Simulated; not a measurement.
# AlBH₂ (singlet): correlated methods under varied settings at scale of all distances = 2.020, part 2 of 2

Gaussian basis; the settings change from run to run. The steps go on from the part before.

## Step 6: BCCD(T) on UHF/6-31++G**

in.yaml

```yaml
crystal:
  periodic: [false, false, false]
  atoms:
    - {symbol: B, position_ang: [0.000000, -0.477892, 2.883281]}
    - {symbol: Al, position_ang: [0.000000, 0.234998, -1.206003]}
    - {symbol: H, position_ang: [0.000000, 0.740895, 4.971982]}
    - {symbol: H, position_ang: [0.000000, -1.905769, -3.614111]}
basis:
  gaussian: {orbitals: "6-31++G**", point_charges: [{charge: 0.50, position_ang: [4.243, -0.677, -0.390]}]}
magnetization: {spin_polarized: true, initial_magnetization: 0}
correlation: {method: bccd_t, electrons: outside_noble_gas}
output: {forces: true}
```

Command:

```
$ dft run in.yaml --threads 1 --pin off --events-out ev --progress --plain --max-ram 2393MiB
```

The program printed:

```text
Functional definition: HF
  name "HF"
  cite "Fock, Z. Phys. 61, 126 (1930) doi:10.1007/BF01340294"
  parent pbe
  exchange = exact_x
  correlation = 0
454 factors; integrals over basis functions are off by at most 6.5e-4 eV
mean field evaluation 1: about -7271.2190 eV, gradient 1.1e1 eV
mean field evaluation 2: about -7271.2234 eV, gradient 1.1e1 eV
mean field evaluation 4: about -7274.0916 eV, gradient 1.0e0 eV
mean field evaluation 8: about -7274.1184 eV, gradient 3.2e-3 eV
mean field evaluation 16: about -7274.3429 eV, gradient 1.5e0 eV
mean field evaluation 32: about -7276.1546 eV, gradient 3.7e-2 eV
mean field evaluation 64: about -7276.1643 eV, gradient 9.6e-5 eV
mean field evaluation 96: about -7276.1136 eV, gradient 3.3e-2 eV
mean field evaluation 128: about -7275.9804 eV, gradient 1.9e-2 eV
mean field evaluation 160: about -7274.1184 eV, gradient 2.2e-2 eV
mean field evaluation 192: about -7276.1351 eV, gradient 1.2e-1 eV
mean field evaluation 224: about -7276.0742 eV, gradient 4.6e-1 eV
mean field evaluation 256: about -7274.8172 eV, gradient 4.5e0 eV
mean field evaluation 288: about -7275.9169 eV, gradient 1.9e-1 eV
mean field evaluation 320: about -7270.8573 eV, gradient 8.6e0 eV
mean field evaluation 352: about -7275.7549 eV, gradient 9.7e-1 eV
mean field evaluation 384: about -7263.7523 eV, gradient 2.2e1 eV
mean field evaluation 416: about -7275.1494 eV, gradient 9.0e-1 eV
mean field evaluation 448: about -7275.2079 eV, gradient 1.0e-3 eV
mean field evaluation 480: about -7275.2079 eV, gradient 5.7e-3 eV
mean field evaluation 512: about -7274.7401 eV, gradient 3.0e0 eV
mean field evaluation 544: about -7275.6169 eV, gradient 4.6e0 eV
mean field evaluation 576: about -7276.1548 eV, gradient 2.0e-3 eV
mean field evaluation 608: about -7276.1547 eV, gradient 6.7e-3 eV
mean field evaluation 640: about -7276.1088 eV, gradient 5.5e-2 eV
mean field evaluation 672: about -7271.2075 eV, gradient 4.0e0 eV
mean field evaluation 704: about -7275.5342 eV, gradient 3.1e-1 eV
mean field evaluation 736: about -7275.9175 eV, gradient 5.0e-1 eV
mean field evaluation 768: about -7275.8969 eV, gradient 3.5e-2 eV
mean field evaluation 800: about -7275.7319 eV, gradient 2.0e-1 eV
mean field evaluation 832: about -7275.0280 eV, gradient 4.6e0 eV
mean field evaluation 864: about -7271.7337 eV, gradient 2.6e0 eV
mean field evaluation 896: about -7275.7539 eV, gradient 1.6e-1 eV
mean field evaluation 928: about -7275.7274 eV, gradient 1.0e0 eV
mean field evaluation 960: about -7273.9335 eV, gradient 4.5e-1 eV
mean field evaluation 992: about -7272.1054 eV, gradient 3.1e0 eV
mean field evaluation 1024: about -7273.2010 eV, gradient 3.4e0 eV
mean field evaluation 1056: about -7271.3604 eV, gradient 7.2e0 eV
mean field evaluation 1088: about -7275.8978 eV, gradient 2.1e-1 eV
mean field evaluation 1120: about -7275.9047 eV, gradient 1.4e0 eV
mean field evaluation 1152: about -7275.8811 eV, gradient 8.1e-1 eV
mean field evaluation 1184: about -7275.7188 eV, gradient 1.1e-1 eV
mean field evaluation 1216: about -7275.1069 eV, gradient 5.0e-2 eV
mean field evaluation 1248: about -7274.1125 eV, gradient 6.4e-2 eV
mean field -7276.16426690 eV, -267.3941048475 hartree, gradient 2.9e-6 eV, S^2 1.823869; 30 other end points of the search recorded, 0 dependent functions left out
determinant -7276.16426690 eV, -267.3941048475 hartree, with singles and doubles -7279.27474239 eV, -267.5084127133 hartree
determinant -7276.15477422 eV, -267.3937559976 hartree, with singles and doubles -7279.27680316 eV, -267.5084884449 hartree
determinant -7276.10927032 eV, -267.3920837603 hartree, with singles and doubles -7279.38778863 eV, -267.5125670859 hartree
determinant -7275.99127680 eV, -267.3877475782 hartree, with singles and doubles -7278.80277799 eV, -267.4910683412 hartree
determinant -7275.91922638 eV, -267.3850997744 hartree, with singles and doubles -7278.72120335 eV, -267.4880705287 hartree
determinant -7275.89821943 eV, -267.3843277832 hartree, with singles and doubles -7278.68913201 eV, -267.4868919288 hartree
determinant -7275.89606154 eV, -267.3842484820 hartree, with singles and doubles -7278.84742460 eV, -267.4927090742 hartree
determinant -7275.84875025 eV, -267.3825098244 hartree, with singles and doubles -7278.93999310 eV, -267.4961109037 hartree
determinant -7275.79962436 eV, -267.3807044811 hartree, with singles and doubles -7278.75060636 eV, -267.4891510693 hartree
determinant -7275.51500152 eV, -267.3702447845 hartree, with singles and doubles -7278.35049609 eV, -267.4744472880 hartree
determinant -7275.20792620 eV, -267.3589599748 hartree, with singles and doubles -7279.48500536 eV, -267.5161397347 hartree
determinant -7274.11844463 eV, -267.3189222656 hartree, with singles and doubles -7279.83026734 eV, -267.5288278784 hartree
determinant -7273.97856119 eV, -267.3137816438 hartree, with singles and doubles -7278.10920223 eV, -267.4655799023 hartree
determinant -7276.16426690 eV, -267.3941048475 hartree, with singles and doubles -7279.24833119 eV, -267.5074421194 hartree
determinant -7276.15477422 eV, -267.3937559976 hartree, with singles and doubles -7279.24841079 eV, -267.5074450449 hartree
determinant -7276.10927032 eV, -267.3920837603 hartree, with singles and doubles -7279.36505584 eV, -267.5117316712 hartree
determinant -7275.99127680 eV, -267.3877475782 hartree, with singles and doubles -7278.78384311 eV, -267.4903724975 hartree
determinant -7275.91922638 eV, -267.3850997744 hartree, with singles and doubles -7278.70480847 eV, -267.4874680281 hartree
determinant -7275.89821943 eV, -267.3843277832 hartree, with singles and doubles -7278.67348850 eV, -267.4863170402 hartree
determinant -7275.89606154 eV, -267.3842484820 hartree, with singles and doubles -7278.84072076 eV, -267.4924627126 hartree
determinant -7275.84875025 eV, -267.3825098244 hartree, with singles and doubles -7278.92703054 eV, -267.4956345383 hartree
determinant -7275.79962436 eV, -267.3807044811 hartree, with singles and doubles -7278.74531626 eV, -267.4889566617 hartree
determinant -7275.51500152 eV, -267.3702447845 hartree, with singles and doubles -7278.32754130 eV, -267.4736037151 hartree
determinant -7275.20792620 eV, -267.3589599748 hartree, with singles and doubles -7279.44401033 eV, -267.5146331954 hartree
determinant -7274.11844463 eV, -267.3189222656 hartree, with singles and doubles -7279.72067834 eV, -267.5248005570 hartree
determinant -7276.16426690 eV, -267.3941048475 hartree, with singles and doubles -7279.39935566 eV, -267.5129921665 hartree
determinant -7276.15477422 eV, -267.3937559976 hartree, with singles and doubles -7279.39908163 eV, -267.5129820961 hartree
determinant -7276.10927032 eV, -267.3920837603 hartree, with singles and doubles -7279.64925700 eV, -267.5221758713 hartree
determinant -7275.99127680 eV, -267.3877475782 hartree, with singles and doubles -7278.78746712 eV, -267.4905056775 hartree
determinant -7275.91922638 eV, -267.3850997744 hartree, with singles and doubles -7278.70775299 eV, -267.4875762372 hartree
determinant -7275.89821943 eV, -267.3843277832 hartree, with no singles and doubles
determinant -7275.89606154 eV, -267.3842484820 hartree, with singles and doubles -7278.95625453 eV, -267.4967085001 hartree
determinant -7275.84875025 eV, -267.3825098244 hartree, with singles and doubles -7279.14624428 eV, -267.5036904947 hartree
determinant -7275.79962436 eV, -267.3807044811 hartree, with singles and doubles -7278.89687765 eV, -267.4945264401 hartree
determinant -7275.51500152 eV, -267.3702447845 hartree, with no singles and doubles
determinant -7275.20792620 eV, -267.3589599748 hartree, with singles and doubles -7279.67207729 eV, -267.5230145013 hartree
determinant -7274.11844463 eV, -267.3189222656 hartree, with singles and doubles -7279.72954062 eV, -267.5251262399 hartree
determinant -7273.97856119 eV, -267.3137816438 hartree, with no singles and doubles
6 core orbitals not correlated: weight in the atoms' cores, before any rotation towards them, 1.000 or more for the frozen orbitals, at most 0.000 for the correlated occupied ones
reference -7274.11844463 eV, -267.3189222656 hartree; 4, 4 occupied and 44, 44 virtual orbitals, 454 factors
second order -3.47565054 eV of doubles, -0.00000000 eV of singles
cycle   1  -5.64173763 eV  change   -3.1e-2 eV  update   9.2e-2
cycle   2  -5.60013462 eV  change    4.2e-2 eV  update   4.7e-2
cycle   3  -5.59978609 eV  change    3.5e-4 eV  update   1.2e-2
cycle   4  -5.58964916 eV  change    1.0e-2 eV  update   4.3e-3
cycle   5  -5.58359703 eV  change    6.1e-3 eV  update   2.5e-3
cycle   6  -5.58200406 eV  change    1.6e-3 eV  update   1.2e-3
cycle   7  -5.58224081 eV  change   -2.4e-4 eV  update   7.0e-4
cycle   8  -5.58238380 eV  change   -1.4e-4 eV  update   4.1e-4
cycle   9  -5.58249129 eV  change   -1.1e-4 eV  update   2.7e-4
cycle  10  -5.58260839 eV  change   -1.2e-4 eV  update   2.3e-4
cycle  11  -5.58261466 eV  change   -6.3e-6 eV  update   1.8e-4
cycle  12  -5.58258926 eV  change    2.5e-5 eV  update   1.4e-4
cycle  13  -5.58261696 eV  change   -2.8e-5 eV  update   9.8e-5
cycle  14  -5.58259623 eV  change    2.1e-5 eV  update   5.7e-5
cycle  15  -5.58260978 eV  change   -1.4e-5 eV  update   3.7e-5
cycle  16  -5.58261961 eV  change   -9.8e-6 eV  update   2.9e-5
cycle  17  -5.58262151 eV  change   -1.9e-6 eV  update   2.5e-5
cycle  18  -5.58262191 eV  change   -4.1e-7 eV  update   2.2e-5
cycle  19  -5.58262218 eV  change   -2.7e-7 eV  update   1.9e-5
cycle  20  -5.58261938 eV  change    2.8e-6 eV  update   1.4e-5
cycle  21  -5.58261610 eV  change    3.3e-6 eV  update   9.9e-6
cycle  22  -5.58261753 eV  change   -1.4e-6 eV  update   5.6e-6
cycle  23  -5.58261855 eV  change   -1.0e-6 eV  update   4.0e-6
cycle  24  -5.58261913 eV  change   -5.8e-7 eV  update   3.2e-6
cycle  25  -5.58261924 eV  change   -1.1e-7 eV  update   2.6e-6
cycle  26  -5.58261887 eV  change    3.7e-7 eV  update   2.1e-6
cycle  27  -5.58261867 eV  change    2.0e-7 eV  update   1.6e-6
cycle  28  -5.58261807 eV  change    6.1e-7 eV  update   1.2e-6
cycle  29  -5.58261750 eV  change    5.6e-7 eV  update   8.7e-7
perturbative correction -0.24393509 eV, -0.0089644492 hartree
the calculation of the forces begins
Total energy: -7279.94499722 eV, -267.5330441240 hartree
Atom 0 at     0.000000    -0.477892     2.883281 Å, force     0.001844     0.767178     1.257371 eV/Å
Atom 1 at     0.000000     0.234998    -1.206003 Å, force    -0.078156    -0.578739    -0.634531 eV/Å
Atom 2 at     0.000000     0.740895     4.971982 Å, force    -0.005384    -0.758971    -1.297530 eV/Å
Atom 3 at     0.000000    -1.905769    -3.614111 Å, force     0.037413     0.599878     0.693470 eV/Å
Dipole moment:    -0.135119     0.281723     0.219101 e Å
```

Run time: 2 min. Hardware: 1 thread of Arm Neoverse V1, shared host; peak memory 0.25 GiB.

From the report: ⟨S²⟩ of the determinant 0.000 (pure singlet: 0.00); correlation -5.8266 eV; largest double amplitude 0.15.

## Step 7: All runs side by side

Where basis and cores are those of an earlier FCI/6-31G run (-7278.9407 eV), and the state is the same kind, the miss against it is given.

| level | correlated | functions | energy (eV) | from FCI (meV) | time |
| --- | --- | --- | --- | --- | --- |
| CISD/6-31G | valence | 26 | -7277.9072 |  | 0.6 s |
| CISDT/6-31G (beside a point charge) | outside noble gas | 26 | -7277.7727 |  | 2 s |
| CISD/6-31G | outside noble gas | 26 | -7277.9072 | 1033.5 | 0.84 s |
| CCSD on UHF/cc-pVDZ | outside noble gas | 42 | -7280.4743 |  | 0.54 s |
| BCCD(T) on UHF/6-31++G** (beside a point charge) | outside noble gas | 54 | -7279.9450 |  | 2 min |

## Step 8: Outcome

This closing draws on all 2 parts.

| quantity | value |
| --- | --- |
| runs | 5 |
| quickest | CCSD on UHF/cc-pVDZ, 0.54 s |
| slowest | BCCD(T) on UHF/6-31++G** (beside a point charge), 2 min |

In words: Total energies in different bases, with other cores or another treatment of relativity can't be set against each other. BCCD(T) on UHF/6-31++G** (beside a point charge) took 223 times as long as CCSD on UHF/cc-pVDZ; the jobs differ in more than the method.
